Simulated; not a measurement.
# CH4NNa (SMILES C[NH][Na]): one structure at several levels

The atoms stand at a structure displaced at random from a GFN2-xTB minimum. How far do the functionals agree with CCSD(T) there?

Computed with an electronic-structure code, Gaussian basis. Level: single points in def2-TZVPP.

Correlated methods freeze the cores. The outer core shell of Li, Na, Mg and K is correlated. B3LYP uses VWN-RPA correlation.

### Step 1. Starting geometry

7 atoms, charge 0, spin multiplicity 1.

Atoms are counted from 1 here; the program's logs count them from 0.

Bond lengths: C1–N2 1.409 Å, C1–H4 1.181 Å, C1–H6 0.862 Å, N2–Na3 2.164 Å, N2–H7 1.047 Å. Angles: N2–C1–H4 122.0°, N2–C1–H6 138.9°, H4–C1–H6 91.8°, C1–N2–Na3 134.4°, C1–N2–H7 106.6°, Na3–N2–H7 108.9°.

Geometry (Å):

| atom | x (Å) | y (Å) | z (Å) |
| --- | --- | --- | --- |
| C1 | -0.3167 | 0.4923 | -0.4134 |
| N2 | 0.5857 | -0.1520 | 0.4565 |
| Na3 | 0.5660 | -2.0201 | 1.5480 |
| H4 | -0.4311 | 0.1746 | -1.5452 |
| H5 | -1.6159 | 0.0449 | -0.0030 |
| H6 | -0.6041 | 1.2876 | -0.5790 |
| H7 | 1.5432 | 0.0005 | 0.0611 |

### Step 2. CCSD(T)/def2-TZVPP

run/in.yaml reads:

```yaml
crystal:
  periodic: [false, false, false]
  atoms:
    - {symbol: C, position_ang: [-0.316700, 0.492300, -0.413400]}
    - {symbol: N, position_ang: [0.585700, -0.152000, 0.456500]}
    - {symbol: Na, position_ang: [0.566000, -2.020100, 1.548000]}
    - {symbol: H, position_ang: [-0.431100, 0.174600, -1.545200]}
    - {symbol: H, position_ang: [-1.615900, 0.044900, -0.003000]}
    - {symbol: H, position_ang: [-0.604100, 1.287600, -0.579000]}
    - {symbol: H, position_ang: [1.543200, 0.000500, 0.061100]}
basis:
  gaussian: {orbitals: def2-TZVPP}
correlation: {method: ccsd_t}
output: {forces: true}
```

No record of the launch command was kept for these runs.

Standard output, shortened:

```text
Functional definition: HF
  name "HF"
  cite "Fock, Z. Phys. 61, 126 (1930) doi:10.1007/BF01340294"
  parent pbe
[...]
971 factors; integrals over basis functions are off by at most 9.5e-4 eV
[...]
mean field -6976.38318759 eV, -256.3773533816 hartree, gradient 2.0e-6 eV, S^2 0.000000; 0 other end points of the search recorded, 0 dependent functions left out
3 core orbitals not correlated: weight in the atoms' cores, before any rotation towards them, 1.000 or more for the frozen orbitals, at most 0.000 for the correlated occupied ones
reference -6976.38318759 eV, -256.3773533816 hartree; 11, 11 occupied and 136, 136 virtual orbitals, 971 factors
second order -15.83429439 eV of doubles, -0.00000000 eV of singles
cycle   1  -16.07913139 eV  change   -2.4e-1 eV  update   8.7e-2
[...]
cycle  15  -16.51122980 eV  change   -4.8e-6 eV  update   2.5e-6
perturbative correction -0.55571267 eV, -0.0204220639 hartree
[...]
Total energy: -6993.45013006 eV, -257.0045519490 hartree
Atom 0 at    -0.316700     0.492300    -0.413400 Å, force    -1.128240   -16.733503     0.748779 eV/Å
Atom 1 at     0.585700    -0.152000     0.456500 Å, force     1.864133     0.397870    -0.118904 eV/Å
Atom 2 at     0.566000    -2.020100     1.548000 Å, force    -0.114806     0.467777    -0.226117 eV/Å
Atom 3 at    -0.431100     0.174600    -1.545200 Å, force     0.746148    -0.637501     1.213813 eV/Å
Atom 4 at    -1.615900     0.044900    -0.003000 Å, force     2.967355     0.961394    -1.080830 eV/Å
Atom 5 at    -0.604100     1.287600    -0.579000 Å, force    -3.522580    15.547653    -0.934944 eV/Å
Atom 6 at     1.543200     0.000500     0.061100 Å, force    -0.812010    -0.003690     0.398202 eV/Å
Dipole moment:     0.334545    -1.348846     0.806141 e Å
```

It took 73 s on 4 threads, shared host; peak memory 2 GiB.

### Step 3. PBE0-D4/def2-TZVPP

Changes to run/in.yaml since step 2:

```diff
@@ -12,3 +12,3 @@
   gaussian: {orbitals: def2-TZVPP}
-correlation: {method: ccsd_t}
-output: {forces: true}
+hamiltonian: {xc: pbe0, dispersion: d4}
+output: {forces: true, orbitals: {seedname: orbitals}}
```

The log in run was not kept; the run's report gives a total energy of -6999.780352 eV.

It took 1.4 s on 4 threads, shared host; peak memory 0.25 GiB.

### Step 4. wB97M-V/def2-TZVPP

Changes to run/in.yaml since step 3:

```diff
@@ -12,3 +12,3 @@
   gaussian: {orbitals: def2-TZVPP}
-hamiltonian: {xc: pbe0, dispersion: d4}
-output: {forces: true, orbitals: {seedname: orbitals}}
+hamiltonian: {xc: {name: wB97M-V}}
+output: {forces: true}
```

The log in run was not kept; the run's report gives a total energy of -7003.883084 eV.

It took 4.7 s on 4 threads, shared host; peak memory 0.37 GiB.

### Step 5. r2SCAN-D4/def2-TZVPP

Changes to run/in.yaml since step 4:

```diff
@@ -12,3 +12,3 @@
   gaussian: {orbitals: def2-TZVPP}
-hamiltonian: {xc: {name: wB97M-V}}
+hamiltonian: {xc: r2scan, dispersion: d4}
 output: {forces: true}
```

Standard output, shortened:

```text
Functional definition: r2SCAN
  name "r2SCAN"
  cite "Furness, Kaplan, Ning, Perdew & Sun, J. Phys. Chem. Lett. 11, 8208 (2020) doi:10.1021/acs.jpclett.0c02405"
  cite "Furness, Kaplan, Ning, Perdew & Sun, J. Phys. Chem. Lett. 11, 9248 (2020) doi:10.1021/acs.jpclett.0c03077"
  parent r2scan
[...]
848 factors; their error is unknown
[...]
mean field -7003.27972619 eV, -257.3657829441 hartree, gradient 4.7e-5 eV, S^2 0.000000; 1 other end points of the search recorded, 0 dependent functions left out
[...]
reference -7003.27974866 eV, -257.3657837696 hartree; 14, 14 occupied and 136, 136 virtual orbitals, 848 factors
Total energy: -7003.30317685 eV, -257.3666447397 hartree
Atom 0 at    -0.316700     0.492300    -0.413400 Å, force    -0.678141   -16.736930     1.177693 eV/Å
Atom 1 at     0.585700    -0.152000     0.456500 Å, force     1.561903     0.659091    -0.430103 eV/Å
Atom 2 at     0.566000    -2.020100     1.548000 Å, force    -0.120286     0.399909    -0.188017 eV/Å
Atom 3 at    -0.431100     0.174600    -1.545200 Å, force     0.702176    -0.644933     1.092388 eV/Å
Atom 4 at    -1.615900     0.044900    -0.003000 Å, force     2.875348     0.957401    -1.080682 eV/Å
Atom 5 at    -0.604100     1.287600    -0.579000 Å, force    -3.569085    15.381371    -0.964194 eV/Å
Atom 6 at     1.543200     0.000500     0.061100 Å, force    -0.771915    -0.015909     0.392915 eV/Å
Dipole moment:     0.354469    -1.300569     0.812363 e Å
```

Wall time 2.5 s (4 threads, shared host); peak memory 0.17 GiB.

### Step 6. PBE-D4/def2-TZVPP

Changes to run/in.yaml since step 5:

```diff
@@ -12,3 +12,3 @@
   gaussian: {orbitals: def2-TZVPP}
-hamiltonian: {xc: r2scan, dispersion: d4}
+hamiltonian: {xc: pbe, dispersion: d4}
 output: {forces: true}
```

The log in run was not kept; the run's report gives a total energy of -6999.320274 eV.

Wall time 1.3 s (4 threads, shared host); peak memory 0.15 GiB.

### Step 7. CAM-B3LYP-D4/def2-TZVPP

Changes to run/in.yaml since step 6:

```diff
@@ -12,3 +12,3 @@
   gaussian: {orbitals: def2-TZVPP}
-hamiltonian: {xc: pbe, dispersion: d4}
+hamiltonian: {xc: {name: CAM-B3LYP}, dispersion: d4}
 output: {forces: true}
```

The log in run was not kept; the run's report gives a total energy of -7004.156946 eV.

Run time: 1.7 s. Hardware: 4 threads, shared host; peak memory 0.29 GiB.

### Step 8. B3LYP-D4/def2-TZVPP

Changes to run/in.yaml since step 7:

```diff
@@ -12,3 +12,3 @@
   gaussian: {orbitals: def2-TZVPP}
-hamiltonian: {xc: {name: CAM-B3LYP}, dispersion: d4}
+hamiltonian: {xc: {name: B3LYP}, dispersion: d4}
 output: {forces: true}
```

The log in run was not kept; the run's report gives a total energy of -7006.411861 eV.

It took 1.4 s on 4 threads, shared host; peak memory 0.25 GiB.

### Step 9. Comparison

| method | RMS force component (eV/Å) | RMS error against CCSD(T) (eV/Å) | angle to CCSD(T) forces (°) | dipole (D) |
| --- | --- | --- | --- | --- |
| CCSD(T) | 5.141 | reference | reference | 7.72 |
| PBE0-D4 | 5.182 | 0.195 | 2.1 | 7.49 |
| wB97M-V | 5.108 | 0.108 | 1.2 | 7.57 |
| r2SCAN-D4 | 5.112 | 0.183 | 2.0 | 7.56 |
| PBE-D4 | 5.140 | 0.242 | 2.7 | 6.69 |
| CAM-B3LYP-D4 | 5.117 | 0.135 | 1.5 | 7.51 |
| B3LYP-D4 | 5.062 | 0.160 | 1.6 | 7.25 |

Energy less the free neutral atoms in their ground states at the same level (atoms from separate runs):

```
      method                    rung  energy less atoms (kJ/mol)  from CCSD(T) (kJ/mol)
      PBE-D4                     GGA                     -1925.2                 -125.6
   r2SCAN-D4                meta-GGA                     -1860.5                  -60.9
     PBE0-D4                  hybrid                     -1860.1                  -60.5
    B3LYP-D4                  hybrid                     -1884.0                  -84.4
CAM-B3LYP-D4  range-separated hybrid                     -1880.9                  -81.3
     wB97M-V  range-separated hybrid                     -1878.2                  -78.6
Hartree-Fock            wavefunction                     -1131.7                 +667.9
         MP2            wavefunction                     -1807.0                   -7.4
        CCSD            wavefunction                     -1762.9                  +36.7
     CCSD(T)            wavefunction                     -1799.6                      0
```

Cost and force error (times from a shared host):

| method | time | RMS force error (eV/Å) |
| --- | --- | --- |
| CCSD(T) | 73 s | 0 |
| PBE0-D4 | 1.4 s | 0.195 |
| wB97M-V | 4.7 s | 0.108 |
| r2SCAN-D4 | 2.5 s | 0.183 |
| PBE-D4 | 1.3 s | 0.242 |
| CAM-B3LYP-D4 | 1.7 s | 0.135 |
| B3LYP-D4 | 1.4 s | 0.160 |

### Step 10. Summary of results

| quantity | value |
| --- | --- |
| energy less free atoms, CCSD(T)/def2-TZVPP | -1799.6 kJ/mol |
| RMS force component | 5.062 to 5.182 eV/Å over the methods |
| RMS force error | PBE0-D4 0.195, wB97M-V 0.108, r2SCAN-D4 0.183, PBE-D4 0.242, CAM-B3LYP-D4 0.135, B3LYP-D4 0.160 eV/Å |
| HOMO and LUMO, PBE0-D4 | -3.89 and -1.56 eV |
| T1 diagnostic | 0.015 |

Against CCSD(T) the functionals' energies less atoms differ by -125.6 to -60.5 kJ/mol, PBE-D4 by -125.6 kJ/mol. CCSD(T) in triple zeta still lacks some correlation energy of the bonds, so part of these gaps is its own basis error and they don't rank the functionals. For forces wB97M-V does best and PBE-D4 worst. Frozen-core CCSD(T) forces in triple zeta carry basis errors of their own, and this is one geometry, so small gaps rank nothing.
